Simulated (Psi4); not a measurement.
# C4H8 (isobutene) at wB97X-V/6-31G(d) (spherical functions)

What is the vertical singlet–triplet gap of C4H8 (isobutene) at wB97X-V/6-31G* (spherical functions)? Input form: a QCSchema input.

The calculation is run with Psi4 1.11.

**Measured values to compare with.**

From NIST CCCBDB, for the gas: dipole moment 0.5 D.

The results are compared with them further down.

## 1. The molecule

C4H8: 12 atoms, total charge 0, spin state singlet. As SMILES, `C=C(C)C`. Geometry: relaxed at PBE0-D4/def2-TZVP.

Bond lengths: C1–C2 1.329 Å, C2–C3 1.496 Å, C2–C4 1.496 Å, C1–H5 1.085 Å, C1–H6 1.085 Å, C3–H7 1.095 Å, C3–H8 1.091 Å, C3–H9 1.095 Å, C4–H10 1.095 Å, C4–H11 1.091 Å, C4–H12 1.095 Å. Some angles: C1–C2–C3 122.2°, C1–C2–C4 122.2°, C3–C2–C4 115.7°, C2–C1–H5 121.4°, C2–C1–H6 121.4°, C2–C3–H7 110.8°, C2–C3–H8 111.8°, C2–C3–H9 110.8°, C2–C4–H10 110.8°, C2–C4–H11 111.8°.

## 2. A single-point energy at wB97X-V/6-31G(d) (spherical functions)

c4h8.json reads:

```json
{
 "schema_name": "qcschema_input",
 "schema_version": 1,
 "molecule": {
  "schema_name": "qcschema_molecule",
  "schema_version": 2,
  "symbols": ["C", "C", "C", "C", "H", "H", "H", "H", "H", "H", "H", "H"],
  "geometry": [-1.08492956, 2.66731063, -0.47411339, -0.15138596, 0.37169023, -0.06610262, 0.1000799, -0.71010239, 2.53297, 0.71639517, -1.2965033, -2.1762653, -1.25757494, 3.43011748, -2.36850714, -1.70850139, 3.85838611, 1.07279752, -0.9763648, -2.46970197, 2.70289417, -0.56538716, 0.60148093, 3.97656958, 2.07233036, -1.18619999, 2.9421713, -0.33701376, -3.07811819, -2.18406987, 0.48055735, -0.39340318, -4.01362711, 2.71183258, -1.79497526, -1.94471715],
  "molecular_charge": 0,
  "molecular_multiplicity": 1,
  "fix_symmetry": "c1",
  "fix_com": true,
  "fix_orientation": true
 },
 "driver": "energy",
 "model": {
  "method": "wb97x-v",
  "basis": "6-31G*"
 },
 "keywords": {
  "puream": true,
  "e_convergence": 1e-09,
  "d_convergence": 1e-08,
  "scf_type": "pk",
  "dft_radial_points": 99,
  "dft_spherical_points": 590
 }
}
```

Run with:

```bash
psi4 --qcschema c4h8.json -n 1 --memory 2200MB
```

stdout, cut to the lines that bear on the results:

```text
[...]
  Running in c1 symmetry.
[...]
  Nuclear repulsion =  120.176034527962145
[...]
  Multiplicity = 1
[...]
  Nalpha       = 16
  Nbeta        = 16
[...]
    Number of basis functions: 72
[...]
   @RKS iter   1:  -157.01558190034862   -6.56090e-01   7.21249e-03 DIIS/ADIIS
[...]
   @RKS iter  11:  -157.17133467951643   -1.44951e-12   3.37420e-09 DIIS
[...]
    Orbital Energies [Eh]
    ---------------------
    Doubly Occupied:
       1A    -10.281309     2A    -10.263695     3A    -10.263657
       4A    -10.253451     5A     -0.938738     6A     -0.819371
       7A     -0.803329     8A     -0.636592     9A     -0.561504
      10A     -0.551499    11A     -0.541117    12A     -0.488431
      13A     -0.471365    14A     -0.463260    15A     -0.435525
      16A     -0.336114
[...]
  @RKS Final Energy:  -157.17133467951643
   => Energetics <=
    Nuclear Repulsion Energy =            120.1760345279621447
    One-Electron Energy =                -447.4964620468368253
    Two-Electron Energy =                 186.7221675062213535
    DFT Exchange-Correlation Energy =     -16.6978696437532754
    Empirical Dispersion Energy =           0.0000000000000000
    VV10 Nonlocal Energy =                  0.1247949768901633
    Total Energy =                       -157.1713346795164341
[...]
 Multipole Moments:
 ------------------------------------------------------------------------------------
     Multipole            Electronic (a.u.)      Nuclear  (a.u.)        Total (a.u.)
 ------------------------------------------------------------------------------------
 L = 1.  Multiply by 2.5417464519 to convert [e a0] to [Debye]
 Dipole X            :          2.1728704           -2.0991645            0.0737059
 Dipole Y            :         -5.3435136            5.1619569           -0.1815566
 Dipole Z            :          0.9498086           -0.9175566            0.0322520
 Magnitude           :                                                    0.1985839
[...]
```

The result, in JSON:

```text
{
 "driver": "energy",
 "model": {
  "method": "wb97x-v",
  "basis": "6-31G*"
 },
 "success": true,
 "return_result": -157.17133467951643,
 "properties": {
  "calcinfo_nbasis": 72,
  "calcinfo_nmo": 72,
  "calcinfo_nalpha": 16,
  "calcinfo_nbeta": 16,
  "calcinfo_natom": 12,
  "nuclear_repulsion_energy": 120.17603452796214,
  "return_energy": -157.17133467951643,
  "scf_one_electron_energy": -447.4964620468368,
  "scf_two_electron_energy": 186.72216750622135,
  "scf_vv10_energy": 0.12479497689016329,
  "scf_xc_energy": -16.697869643753275,
  "scf_dipole_moment": [0.0737059332973451, -0.1815566407600686, 0.03225200193851718],
  "scf_total_energy": -157.17133467951643,
  "scf_iterations": 11
 }
}
```

Wall time 3.3 min (1 thread of Intel Xeon Platinum 8488C (Sapphire Rapids), shared host); peak memory 1.6 GiB.

## 3. The triplet

job.json reads:

```json
{
 "schema_name": "qcschema_input",
 "schema_version": 1,
 "molecule": {
  "schema_name": "qcschema_molecule",
  "schema_version": 2,
  "symbols": ["C", "C", "C", "C", "H", "H", "H", "H", "H", "H", "H", "H"],
  "geometry": [-1.08492956, 2.66731063, -0.47411339, -0.15138596, 0.37169023, -0.06610262, 0.1000799, -0.71010239, 2.53297, 0.71639517, -1.2965033, -2.1762653, -1.25757494, 3.43011748, -2.36850714, -1.70850139, 3.85838611, 1.07279752, -0.9763648, -2.46970197, 2.70289417, -0.56538716, 0.60148093, 3.97656958, 2.07233036, -1.18619999, 2.9421713, -0.33701376, -3.07811819, -2.18406987, 0.48055735, -0.39340318, -4.01362711, 2.71183258, -1.79497526, -1.94471715],
  "molecular_charge": 0,
  "molecular_multiplicity": 3,
  "fix_symmetry": "c1"
 },
 "driver": "energy",
 "model": {
  "method": "wb97x-v",
  "basis": "6-31G*"
 },
 "keywords": {
  "reference": "uks",
  "puream": true,
  "e_convergence": 1e-09,
  "d_convergence": 1e-08,
  "scf_type": "pk",
  "dft_radial_points": 99,
  "dft_spherical_points": 590,
  "maxiter": 100
 }
}
```

Run with:

```bash
psi4 --qcschema job.json -n 1 --memory 2200MB
```

stdout, cut to the lines that bear on the results:

```text
[...]
  Running in c1 symmetry.
[...]
  Nuclear repulsion =  120.176034527962145
[...]
  Multiplicity = 3
[...]
  Nalpha       = 17
  Nbeta        = 15
[...]
    Number of basis functions: 72
[...]
   @UKS iter   1:  -156.83415128157358   -4.74660e-01   7.20521e-03 ADIIS/DIIS
[...]
   @UKS iter  12:  -157.00218873656883   -3.66640e-12   6.60227e-09 DIIS
[...]
   @S^2 Observed:                2.006126598E+00
[...]
    Orbital Energies [Eh]
    ---------------------
    Alpha Occupied:
       1A    -10.263113     2A    -10.261727     3A    -10.261417
       4A    -10.261337     5A     -0.956263     6A     -0.821531
       7A     -0.817505     8A     -0.650164     9A     -0.571089
      10A     -0.553230    11A     -0.553058    12A     -0.488500
      13A     -0.473473    14A     -0.471049    15A     -0.434930
      16A     -0.404097    17A     -0.168277
    Alpha Virtual:
      18A      0.189227    19A      0.233718    20A      0.242690
      21A      0.256692    22A      0.269096    23A      0.270728
      24A      0.284822    25A      0.321585    26A      0.324597
[...]
  @UKS Final Energy:  -157.00218873656883
   => Energetics <=
    Nuclear Repulsion Energy =            120.1760345279621447
    One-Electron Energy =                -447.3033828681710702
    Two-Electron Energy =                 186.7334780637211793
    DFT Exchange-Correlation Energy =     -16.7332413842158694
    Empirical Dispersion Energy =           0.0000000000000000
    VV10 Nonlocal Energy =                  0.1249229241347710
    Total Energy =                       -157.0021887365688258
[...]
 Multipole Moments:
 ------------------------------------------------------------------------------------
     Multipole            Electronic (a.u.)      Nuclear  (a.u.)        Total (a.u.)
 ------------------------------------------------------------------------------------
 L = 1.  Multiply by 2.5417464519 to convert [e a0] to [Debye]
 Dipole X            :         -0.5051704            0.5349890            0.0298186
 Dipole Y            :          1.2417766           -1.3155160           -0.0737394
 Dipole Z            :         -0.2207505            0.2338355            0.0130849
 Magnitude           :                                                    0.0806093
[...]
```

The result, in JSON:

```text
{
 "driver": "energy",
 "model": {
  "method": "wb97x-v",
  "basis": "6-31G*"
 },
 "success": true,
 "return_result": -157.00218873656883,
 "properties": {
  "calcinfo_nbasis": 72,
  "calcinfo_nmo": 72,
  "calcinfo_nalpha": 17,
  "calcinfo_nbeta": 15,
  "calcinfo_natom": 12,
  "nuclear_repulsion_energy": 120.17603452796214,
  "return_energy": -157.00218873656883,
  "scf_one_electron_energy": -447.30338286817107,
  "scf_two_electron_energy": 186.73347806372118,
  "scf_vv10_energy": 0.12492292413477098,
  "scf_xc_energy": -16.73324138421587,
  "scf_dipole_moment": [0.029818558535167572, -0.07373939301689258, 0.013084948810166475],
  "scf_total_energy": -157.00218873656883,
  "scf_iterations": 12
 }
}
```

It took 3.7 min on 1 thread of Intel Xeon Platinum 8488C (Sapphire Rapids), shared host; peak memory 1.6 GiB.

## 4. Results

At wB97X-V/6-31G* (spherical functions):

```
                                        quantity          value
                           singlet: total energy  -157.17133 Eh
                          singlet: dipole moment         0.50 D
                            singlet: HOMO energy       -9.15 eV
                            singlet: LUMO energy        3.42 eV
                          singlet: HOMO–LUMO gap       12.56 eV
                           triplet: total energy  -157.00219 Eh
                          triplet: dipole moment         0.20 D
     triplet: HOMO energy (highest over α and β)       -4.58 eV
      triplet: LUMO energy (lowest over α and β)       -1.15 eV
                                   triplet: ⟨S²⟩          2.006
vertical energy of the triplet above the singlet       4.603 eV
```

**Reading.** At this shape the triplet lies 4.60 eV (106 kcal/mol) above the singlet. At wB97X-V/6-31G*: Experiment gives 0.50 D for the dipole moment (NIST CCCBDB), so the computed value is within 0.01 D.
